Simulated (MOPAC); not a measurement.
MOPAC input (AM1):

```
AM1 FORCE THERMO(298,298) PRECISE LET CHARGE=1 GEO-OK AUX(PRECISION=9) THREADS=1
CHO2

C    -0.03007393 1    0.01883573 1   -0.11498364 1
O     0.08959188 1   -0.05482640 1    1.15378964 1
O     0.02234785 1   -0.01614298 1   -1.26816311 1
H    -0.65624966 1    0.41759761 1    1.64032798 1
```

Output:

```
 *******************************************************************************
 **                                                                           **
 **                              MOPAC v23.2.5                                **
 **                                                                           **
 *******************************************************************************
 ** MOPAC's Digital Object Identifier: https://doi.org/10.5281/zenodo.6511958 **
 **                                                                           **
 ** Please cite the open-source release paper for use of this MOPAC version:  **
 ** J. E. Moussa and J. J. P. Stewart (2026)                                  **
 ** MOPAC: An open-source semiempirical molecular orbital program             **
 ** J. Open Source Softw., 11(119), 8025, https://doi.org/10.21105/joss.08025 **
 *******************************************************************************

                              AM1 CALCULATION RESULTS

 *******************************************************************************
 *  AM1        - The AM1 Hamiltonian to be used
 *  GEO-OK     - OVERRIDE INTERATOMIC DISTANCE AND OTHER SAFETY CHECKS
 *
 *
 *
 *                 CHARGE ON SYSTEM = +1
 *
 *
 *
 *  LET        - OVERRIDE SOME SAFETY CHECKS
 *  PRECISE    - TIGHTER CRITERIA TO BE USED
 *  FORCE      - FORCE CALCULATION SPECIFIED
 *  AUX        - OUTPUT AUXILIARY INFORMATION
 *  THERMO     - THERMODYNAMIC QUANTITIES TO BE CALCULATED
 *******************************************************************************
AM1 FORCE THERMO(298,298) PRECISE LET CHARGE=1 GEO-OK AUX(PRECISION=9) THREADS=1
 CHO2

   ATOM   CHEMICAL          X               Y               Z
  NUMBER   SYMBOL      (ANGSTROMS)     (ANGSTROMS)     (ANGSTROMS)

     1       C         -0.03007393  *   0.01883573  *  -0.11498364  *
     2       O          0.08959188  *  -0.05482640  *   1.15378964  *
     3       O          0.02234785  *  -0.01614298  *  -1.26816311  *
     4       H         -0.65624966  *   0.41759761  *   1.64032798  *

          CARTESIAN COORDINATES

    NO.       ATOM           X           Y           Z

     1         C         -0.0301      0.0188     -0.1150
     2         O          0.0896     -0.0548      1.1538
     3         O          0.0223     -0.0161     -1.2682
     4         H         -0.6562      0.4176      1.6403

  H: (AM1): M.J.S. DEWAR ET AL, J. AM. CHEM. SOC. 107 3902-3909 (1985)
  C: (AM1): M.J.S. DEWAR ET AL, J. AM. CHEM. SOC. 107 3902-3909 (1985)
  O: (AM1): M.J.S. DEWAR ET AL, J. AM. CHEM. SOC. 107 3902-3909 (1985)

           Empirical Formula: C H O2  =     4 atoms

      MOLECULAR POINT GROUP   :   Cs

      RHF CALCULATION, NO. OF DOUBLY OCCUPIED LEVELS = 8

          HEAT OF FORMATION =     147.737045 KCALS/MOLE

          CARTESIAN COORDINATE DERIVATIVES

   NUMBER  ATOM         X            Y            Z

     1       C      0.005878    -0.002877    -0.000001
     2       O      0.016896    -0.012680     0.000000
     3       O     -0.018302     0.003281     0.000000
     4       H     -0.004472     0.012276     0.000000

 DIPOLE           X         Y         Z       TOTAL
 POINT-CHG.     1.987    -1.612    -0.000     2.559
 HYBRID         0.198    -0.499     0.000     0.537
 SUM            2.185    -2.112    -0.000     3.039

          GRADIENT NORM =   0.03171

          MOLECULAR WEIGHT =   45.02

          ROTATIONAL CONSTANTS IN CM(-1)

          A =   21.21770513   B =    0.33818557   C =    0.33287985

           PRINCIPAL MOMENTS OF INERTIA IN UNITS OF 10**(-40)*GRAM-CM**2

          A =        1.3193   B =       82.7733   C =       84.0927

          ORIENTATION OF MOLECULE IN FORCE CALCULATION

    NO.       ATOM         X         Y         Z

     1          C      -0.0860   -0.0465    0.0000
     2          O       1.1905   -0.0465    0.0000
     3          O      -1.2253    0.1430    0.0000
     4          H       1.5769   -0.9776   -0.0000

    FIRST DERIVATIVES WILL BE USED IN THE CALCULATION OF SECOND DERIVATIVES

    FOR POINT-GROUP Cs   THERE ARE   2 UNIQUE SYMMETRY FUNCTIONS.

(To convert to Hartree/Bohr^2, multiply by (10^(-21) x N x a0^2)/(4.184 x 627.51) =  0.0642)

           FORCE MATRIX IN MILLIDYNES/ANGSTROM

                  C  1       O  2       O  3       H  4
 ------------------------------------------------------
     C    1  31.307536
     O    2  10.618694  13.814437
     O    3  19.857210   1.544540  21.203921
     H    4   1.411662   4.864956   0.205573   5.181742

          HEAT OF FORMATION =     147.737045 KCALS/MOLE

          ZERO POINT ENERGY      13.013 KCAL/MOL

           NORMAL COORDINATE ANALYSIS (Total motion = 1 Angstrom)

   Root No.       1         2         3         4         5         6

                 1 A'      1 A"      2 A'      3 A'      4 A'      5 A'

                 485.8     505.4    1281.1    1321.1    2485.9    3023.3

           1    0.0298   -0.0000   -0.0030   -0.1124    0.4482    0.0275
           2    0.2982   -0.0000    0.0708   -0.0943   -0.0595   -0.0023
           3    0.0000    0.3342    0.0000   -0.0000   -0.0000    0.0000
           4    0.0423    0.0000    0.0026    0.3751   -0.0999    0.0137
           5   -0.0794    0.0000   -0.0671    0.0248    0.0187   -0.0517
           6   -0.0000   -0.0859   -0.0000    0.0000    0.0000   -0.0000
           7   -0.0400    0.0000   -0.0487   -0.2833   -0.2338   -0.0111
           8   -0.1274    0.0000   -0.0029    0.0553    0.0388    0.0012
           9   -0.0000   -0.1370   -0.0000    0.0000    0.0000   -0.0000
          10   -0.3923    0.0000    0.7679   -0.1184   -0.0441   -0.3686
          11   -0.2712    0.0000    0.2674   -0.1469   -0.2046    0.8295
          12   -0.0000   -0.4428    0.0000   -0.0000   -0.0000    0.0000

           MASS-WEIGHTED COORDINATE ANALYSIS (NORMAL COORDINATES)

   Root No.       1         2         3         4         5         6

                 1 A'      1 A"      2 A'      3 A'      4 A'      5 A'

                 485.8     505.4    1281.1    1321.1    2485.9    3023.3

           1    0.0788   -0.0000   -0.0114   -0.1975    0.8229    0.1012
           2    0.7874   -0.0000    0.2683   -0.1657   -0.1092   -0.0086
           3    0.0000    0.8278    0.0000   -0.0000   -0.0000    0.0000
           4    0.1289    0.0000    0.0114    0.7609   -0.2117    0.0582
           5   -0.2419    0.0000   -0.2933    0.0502    0.0397   -0.2196
           6   -0.0000   -0.2457   -0.0000    0.0000    0.0000   -0.0000
           7   -0.1219    0.0000   -0.2130   -0.5747   -0.4954   -0.0473
           8   -0.3883    0.0000   -0.0128    0.1121    0.0822    0.0052
           9   -0.0000   -0.3917   -0.0000    0.0000    0.0000   -0.0000
          10   -0.3001    0.0000    0.8427   -0.0603   -0.0234   -0.3928
          11   -0.2075    0.0000    0.2934   -0.0748   -0.1088    0.8841
          12   -0.0000   -0.3178    0.0000   -0.0000   -0.0000    0.0000

          DESCRIPTION OF VIBRATIONS

 VIBRATION          1    1A'         ATOM PAIR     ENERGY CONTRIBUTION    RADIAL
 FREQUENCY           485.80         C 1 -- O 2         +43.6% (114.5%)      0.2%
 TRANSITION DIPOLE   0.9917         C 1 -- O 3         +37.9% (106.8%)      0.0%
 TRAVEL (Ang.)       0.1625         O 2 -- H 4         +18.5% ( 74.6%)     20.8%
 REDUCED MASS        5.2568
 EFFECTIVE MASS     17.0794
 FORCE CONSTANT      0.7309

 VIBRATION          2    1A"         ATOM PAIR     ENERGY CONTRIBUTION    RADIAL
 FREQUENCY           505.44         C 1 -- O 3         +54.7% ( 83.9%)      0.0%
 TRANSITION DIPOLE   0.2166         C 1 -- O 2         +43.3% ( 74.6%)      0.0%
 TRAVEL (Ang.)       0.1481         O 2 -- H 4          +2.0% ( 16.1%)      0.0%
 REDUCED MASS        6.0845
 EFFECTIVE MASS     11.0995
 FORCE CONSTANT      0.9158

 VIBRATION          3    2A'         ATOM PAIR     ENERGY CONTRIBUTION    RADIAL
 FREQUENCY          1281.15         O 2 -- H 4         +87.5% ( 90.0%)      4.8%
 TRANSITION DIPOLE   1.0326         C 1 -- O 2          +7.6% ( 26.6%)      0.2%
 TRAVEL (Ang.)       0.2484         C 1 -- O 3          +4.9% ( 21.3%)     19.5%
 REDUCED MASS        0.8533
 EFFECTIVE MASS      3.0200
 FORCE CONSTANT      0.8252

 VIBRATION          4    3A'         ATOM PAIR     ENERGY CONTRIBUTION    RADIAL
 FREQUENCY          1321.06         C 1 -- O 2         +52.0% ( 86.6%)     95.2%
 TRANSITION DIPOLE   2.3204         O 2 -- H 4         +30.3% ( 66.1%)      5.8%
 TRAVEL (Ang.)       0.0834         C 1 -- O 3         +17.7% ( 50.5%)     79.5%
 REDUCED MASS        7.3436
 EFFECTIVE MASS     15.6595
 FORCE CONSTANT      7.5510

 VIBRATION          5    4A'         ATOM PAIR     ENERGY CONTRIBUTION    RADIAL
 FREQUENCY          2485.87         C 1 -- O 3         +60.2% ( 95.4%)    100.0%
 TRANSITION DIPOLE   6.5042         C 1 -- O 2         +37.9% ( 75.7%)     98.0%
 TRAVEL (Ang.)       0.0634         O 2 -- H 4          +1.9% ( 16.8%)     76.2%
 REDUCED MASS        6.7547
 EFFECTIVE MASS     12.9997
 FORCE CONSTANT     24.5930

 VIBRATION          6    5A'         ATOM PAIR     ENERGY CONTRIBUTION    RADIAL
 FREQUENCY          3023.29         O 2 -- H 4         +98.5% ( 99.1%)    100.0%
 TRANSITION DIPOLE   1.8578         C 1 -- O 3          +0.8% (  9.0%)     99.5%
 TRAVEL (Ang.)       0.1551         C 1 -- O 2          +0.7% (  8.6%)      4.0%
 REDUCED MASS        0.9267
 EFFECTIVE MASS      1.4621
 FORCE CONSTANT      4.9903

      SYMMETRY NUMBER FOR POINT-GROUP Cs  =  1

          SYSTEM IS A GROUND STATE

 CHO2

          MOLECULE IS NOT LINEAR

          THERE ARE  6 GENUINE VIBRATIONS IN THIS SYSTEM
          THIS THERMODYNAMICS CALCULATION IS LIMITED TO
          MOLECULES WHICH HAVE NO INTERNAL ROTATIONS

                    CALCULATED THERMODYNAMIC PROPERTIES
                                          *
   TEMP. (K)   PARTITION FUNCTION   H.O.F.    ENTHALPY  HEAT CAPACITY ENTROPY
                                   KCAL/MOL   CAL/MOLE    CAL/K/MOL  CAL/K/MOL

 298.00  VIB.     0.1216D+01                   299.1318     2.8153     1.3926
         ROT.     0.3419D+04                   888.2803     2.9808    19.1506
         INT.     0.4157D+04                  1187.4121     5.7961    20.5432
         TRA.     0.2920D+27                  1480.4672     4.9680    37.3367
         TOT.                      147.737    2667.8792    10.7641    57.8799

   *: NOTE: HEATS OF FORMATION ARE RELATIVE TO THE
            ELEMENTS IN THEIR STANDARD STATE AT 298K
              (=  Standard Enthalpy of Formation).

            Hvib:  Zero-point energy is not included.
                   frequencies of less than zero cm-1 are not included.
            Hrot = (3/2)RT
            Htra = (3/2)RT + pV = (5/2)RT

            Heat capacity is Cp, not Cv

          For more information, see: HTTP://OpenMOPAC.net/Manual/thermochemistry.html

           FORCE CONSTANT IN CARTESIAN COORDINATES (Millidynes/A)

    ATOM   CHEMICAL       X               Y               Z
   NUMBER   SYMBOL  FORCE CONSTANT  FORCE CONSTANT  FORCE CONSTANT

      1       C       30.765853        2.737847        1.238898
      2       O       12.466662        5.746062        0.145845
      3       O       20.656556        0.942028        0.369985
      4       H        1.547926        4.381484        0.014783

 **********************
 *                    *
 * JOB ENDED NORMALLY *
 *                    *
 **********************

 == MOPAC DONE ==
```

The dipole moment of an ion depends on the origin.
